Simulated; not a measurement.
# NH2O (doublet): one geometry, many settings at distance N1–O2 = 1.075 Å

What do other methods and options give for NH2O (doublet) at this geometry, and how long do they take?

Computed with an electronic-structure code, Gaussian basis. Level: the settings change from run to run.

32 further runs of the same task are left out: 3 for a known fault of the program, 1 for a mislabelled method, 22 that didn't finish, 6 set aside as unsound or not needed.

### 1 The geometry

The geometry derives from a PBE0/def2-TZVP stationary point (not a proven minimum). One bond is set to the value named and the two fragments are kept rigid.

4 atoms, charge 0, spin multiplicity 2.

Atoms are counted from 1 here; the program's logs count them from 0.

Bond lengths: N1–O2 1.075 Å, N1–H3 1.026 Å, O2–H4 0.964 Å. Angles: O2–N1–H3 101.2°, N1–O2–H4 104.4°.

### 2 MP2 on UHF/cc-pVDZ

The input, in.yaml:

```yaml
crystal:
  periodic: [false, false, false]
  atoms:
    - {symbol: N, position_ang: [0.000000, -0.140384, 0.554704]}
    - {symbol: O, position_ang: [0.000000, 0.119234, -0.488475]}
    - {symbol: H, position_ang: [0.000000, 0.787851, 0.991692]}
    - {symbol: H, position_ang: [0.000000, -0.729664, -0.946310]}
basis:
  gaussian: {orbitals: cc-pVDZ}
magnetization: {spin_polarized: true, initial_magnetization: 1}
correlation: {method: mp2, electrons: outside_noble_gas}
```

Started as:

```bash
> dft run in.yaml --threads 1 --pin off --events-out ev --progress --plain --max-ram 2393MiB
```

What it wrote:

```text
Functional definition: HF
  name "HF"
  cite "Fock, Z. Phys. 61, 126 (1930) doi:10.1007/BF01340294"
  parent pbe
  exchange = exact_x
  correlation = 0
353 factors; integrals over basis functions are off by at most 1.4e-3 eV
mean field evaluation 1: about -3543.8900 eV, gradient 1.5e1 eV
mean field evaluation 2: about -3543.9970 eV, gradient 1.5e1 eV
mean field evaluation 4: about -3545.1156 eV, gradient 1.7e0 eV
mean field evaluation 8: about -3545.1431 eV, gradient 1.1e-1 eV
mean field -3545.14328265 eV, -130.2816126531 hartree, gradient 2.2e-6 eV, S^2 0.759316; 0 other end points of the search recorded, 0 dependent functions left out
2 core orbitals not correlated: weight in the atoms' cores, before any rotation towards them, 1.000 or more for the frozen orbitals, at most 0.000 for the correlated occupied ones
reference -3545.14328265 eV, -130.2816126531 hartree; 7, 6 occupied and 29, 30 virtual orbitals, 353 factors
second order -8.74038668 eV of doubles, -0.00000000 eV of singles
Total energy: -3553.88366933 eV, -130.6028159391 hartree
```

Wall time 0.15 s (1 thread of Intel Xeon 6975P-C, shared host).

From the report: ⟨S²⟩ of the determinant 0.759 (pure doublet: 0.75).

### 3 MP2 on UHF/6-31G*

in.yaml: that of step 2 with these lines changed.

```diff
@@ -8,3 +8,3 @@
 basis:
-  gaussian: {orbitals: cc-pVDZ}
+  gaussian: {orbitals: "6-31G*"}
 magnetization: {spin_polarized: true, initial_magnetization: 1}
```

Launched as before.

What it wrote:

```text
Functional definition: HF
  name "HF"
  cite "Fock, Z. Phys. 61, 126 (1930) doi:10.1007/BF01340294"
  parent pbe
  exchange = exact_x
  correlation = 0
327 factors; integrals over basis functions are off by at most 7.3e-4 eV
mean field evaluation 1: about -3543.3621 eV, gradient 1.6e1 eV
mean field evaluation 2: about -3543.3664 eV, gradient 1.6e1 eV
mean field evaluation 4: about -3544.4924 eV, gradient 1.7e0 eV
mean field evaluation 8: about -3544.5188 eV, gradient 9.8e-2 eV
mean field -3544.51900752 eV, -130.2586709652 hartree, gradient 1.3e-6 eV, S^2 0.759706; 0 other end points of the search recorded, 0 dependent functions left out
2 core orbitals not correlated: weight in the atoms' cores, before any rotation towards them, 1.000 or more for the frozen orbitals, at most 0.000 for the correlated occupied ones
reference -3544.51900752 eV, -130.2586709652 hartree; 7, 6 occupied and 25, 26 virtual orbitals, 327 factors
second order -8.26548452 eV of doubles, -0.00000000 eV of singles
Total energy: -3552.78449204 eV, -130.5624219187 hartree
```

Run time: 0.12 s. Hardware: 1 thread of Intel Xeon 6975P-C, shared host.

From the report: ⟨S²⟩ of the determinant 0.760 (pure doublet: 0.75).

### 4 MRCISD+Q(relaxed)(3,5)/6-31G

in.yaml: that of step 3 with these lines changed.

```diff
@@ -8,4 +8,4 @@
 basis:
-  gaussian: {orbitals: "6-31G*"}
-magnetization: {spin_polarized: true, initial_magnetization: 1}
-correlation: {method: mp2, electrons: outside_noble_gas}
+  gaussian: {orbitals: 6-31G}
+magnetization: {spin_polarized: false, initial_magnetization: 1}
+correlation: {method: fic_mrcisd_q_relaxed, electrons: outside_noble_gas, active_space: {window: {electrons: 3, orbitals: 5}}}
```

Launched as before.

What it wrote (excerpt; [...] marks lines left out):

```text
Functional definition: HF
  name "HF"
  cite "Fock, Z. Phys. 61, 126 (1930) doi:10.1007/BF01340294"
  parent pbe
[...]
276 factors; integrals over basis functions are off by at most 2.7e-4 eV
[...]
mean field -3542.19523916 eV, -130.1732740531 hartree, gradient 6.1e-6 eV, S^2 0.750000; 0 other end points of the search recorded, 0 dependent functions left out
reference -3542.19523916 eV, -130.1732740531 hartree; 9, 8 occupied and 13, 14 virtual orbitals, 276 factors
state -3543.01426489 eV, -130.2033726935 hartree
contracted CI cycle   1: correlation -0.00000000 eV, -0.0000000000 hartree, residual 2.16e1 eV
contracted CI cycle   2: correlation -4.59573118 eV, -0.1688900057 hartree, residual 3.41e0 eV
contracted CI cycle   3: correlation -4.75861791 eV, -0.1748759828 hartree, residual 1.04e0 eV
contracted CI cycle   4: correlation -4.77363165 eV, -0.1754277276 hartree, residual 3.49e-1 eV
[...]
contracted CI cycle   4: correlation -4.84019427 eV, -0.1778738587 hartree, residual 4.44e-1 eV
contracted CI cycle   5: correlation -4.84311081 eV, -0.1779810395 hartree, residual 1.61e-1 eV
contracted CI cycle   6: correlation -4.84352390 eV, -0.1779962204 hartree, residual 5.62e-2 eV
contracted CI cycle   7: correlation -4.84357122 eV, -0.1779979593 hartree, residual 1.94e-2 eV
contracted CI cycle   8: correlation -4.84357667 eV, -0.1779981594 hartree, residual 7.18e-3 eV
contracted CI cycle   9: correlation -4.84357749 eV, -0.1779981897 hartree, residual 2.84e-3 eV
contracted CI cycle  10: correlation -4.84357763 eV, -0.1779981948 hartree, residual 1.16e-3 eV
state -3542.93892083 eV, -130.2006038503 hartree; corrected -3548.06901498 eV, -130.3891313330 hartree
state -3542.93892083 eV, -130.2006038503 hartree; corrected -3548.06901498 eV, -130.3891313330 hartree
WARN: the results are in doubt because another end's mean lies 0.075 eV lower, and its corrected mean 0.004 eV higher
Total energy: -3548.06901498 eV, -130.3891313330 hartree
In doubt: another end's mean lies 0.075 eV lower, and its corrected mean 0.004 eV higher
```

Run time: 1.1 s. Hardware: 1 thread of Intel Xeon 6975P-C, shared host.

From the report: 26 determinants; active occupations 1.98, 1.00, 0.02, 0.00, 0.00. The program marks this result as in doubt; its last lines say why.

### 5 MP2 on ROHF/6-31G*

in.yaml: that of step 4 with these lines changed.

```diff
@@ -8,4 +8,6 @@
 basis:
-  gaussian: {orbitals: 6-31G}
+  gaussian: {orbitals: "6-31G*"}
 magnetization: {spin_polarized: false, initial_magnetization: 1}
-correlation: {method: fic_mrcisd_q_relaxed, electrons: outside_noble_gas, active_space: {window: {electrons: 3, orbitals: 5}}}
+correlation: {method: mp2, electrons: all}
+accuracy: high
+scf: {lower_state_search: off}
```

Same command.

What it wrote:

```text
Functional definition: HF
  name "HF"
  cite "Fock, Z. Phys. 61, 126 (1930) doi:10.1007/BF01340294"
  parent pbe
  exchange = exact_x
  correlation = 0
these checks for a lower state are left out or cut short: stability, starts, cluster_reference, orbital_swaps, neighbouring_geometries, increment
663 factors; integrals over basis functions are off by at most 3.2e-9 eV
mean field evaluation 1: about -3543.3633 eV, gradient 2.0e1 eV
mean field evaluation 2: about -3543.3678 eV, gradient 2.0e1 eV
mean field evaluation 4: about -3544.3469 eV, gradient 2.0e0 eV
mean field evaluation 8: about -3544.3645 eV, gradient 8.6e-4 eV
mean field -3544.36454408 eV, -130.2529945384 hartree, gradient 1.0e-8 eV, S^2 0.750000; 0 other end points of the search recorded, 0 dependent functions left out
reference -3544.36454408 eV, -130.2529945384 hartree; 9, 8 occupied and 25, 26 virtual orbitals, 663 factors
second order -8.52979018 eV of doubles, -0.10041560 eV of singles
Total energy: -3552.99474986 eV, -130.5701487511 hartree
Checks for a lower state left out: stability, starts, cluster_reference, orbital_swaps, neighbouring_geometries, increment
```

Run time: 0.18 s. Hardware: 1 thread of Intel Xeon 6975P-C, shared host.

### 6 NEVPT2(3,5)/cc-pVDZ

in.yaml: that of step 5 with these lines changed.

```diff
@@ -8,6 +8,5 @@
 basis:
-  gaussian: {orbitals: "6-31G*"}
+  gaussian: {orbitals: cc-pVDZ}
 magnetization: {spin_polarized: false, initial_magnetization: 1}
-correlation: {method: mp2, electrons: all}
+correlation: {method: sc_nevpt2, electrons: all, active_space: {window: {electrons: 3, orbitals: 5}}}
 accuracy: high
-scf: {lower_state_search: off}
```

Launched as before.

What it wrote (excerpt; [...] marks lines left out):

```text
Functional definition: HF
  name "HF"
  cite "Fock, Z. Phys. 61, 126 (1930) doi:10.1007/BF01340294"
  parent pbe
[...]
803 factors; integrals over basis functions are off by at most 3.4e-9 eV
[...]
mean field -3544.99329179 eV, -130.2761005905 hartree, gradient 1.6e-8 eV, S^2 0.750000; 0 other end points of the search recorded, 0 dependent functions left out
reference -3544.99329179 eV, -130.2761005905 hartree; 9, 8 occupied and 29, 30 virtual orbitals, 803 factors
state -3545.82152353 eV, -130.3065375456 hartree
state -3545.82152353 eV, -130.3065375456 hartree; corrected -3554.03111150 eV, -130.6082343390 hartree
state -3545.76253864 eV, -130.3043698910 hartree
state -3545.76253864 eV, -130.3043698910 hartree; corrected -3554.09624587 eV, -130.6106279828 hartree
state -3545.76253864 eV, -130.3043698910 hartree; corrected -3554.09624587 eV, -130.6106279828 hartree
WARN: the results are in doubt because another end's mean lies 0.059 eV lower, and its corrected mean 0.065 eV higher
Total energy: -3554.09624587 eV, -130.6106279828 hartree
In doubt: another end's mean lies 0.059 eV lower, and its corrected mean 0.065 eV higher
```

It took 2.3 s on 1 thread of Intel Xeon 6975P-C, shared host.

From the report: 26 determinants; active occupations 1.98, 1.00, 0.02, 0.00, 0.00. Mind the lines of doubt at the end of the log.

### 7 All runs side by side

Where basis and cores are those of an earlier UCCSDT(Q)/cc-pVDZ run (-3554.6260 eV), and the state is the same kind, the miss against it is given. † marks a result that the program doubts.

```csv
level,correlated,functions,energy (eV),from UCCSDT(Q) (meV),time
MP2 on UHF/cc-pVDZ,outside noble gas,38,-3553.8837,742.3,0.15 s
MP2 on UHF/6-31G*,outside noble gas,34,-3552.7845,,0.12 s
"MRCISD+Q(relaxed)(3,5)/6-31G †",outside noble gas,22,-3548.0690,,1.1 s
MP2 on ROHF/6-31G*,all,34,-3552.9947,,0.18 s
"NEVPT2(3,5)/cc-pVDZ †",all,38,-3554.0962,,2.3 s
```

### 8 Results

| quantity | value |
| --- | --- |
| runs | 5 |
| quickest | MP2 on UHF/6-31G*, 0.12 s |
| slowest | NEVPT2(3,5)/cc-pVDZ †, 2.3 s |

Total energies in different bases, with other cores or another treatment of relativity can't be set against each other. NEVPT2(3,5)/cc-pVDZ † took 19 times as long as MP2 on UHF/6-31G*; the jobs differ in more than the method.
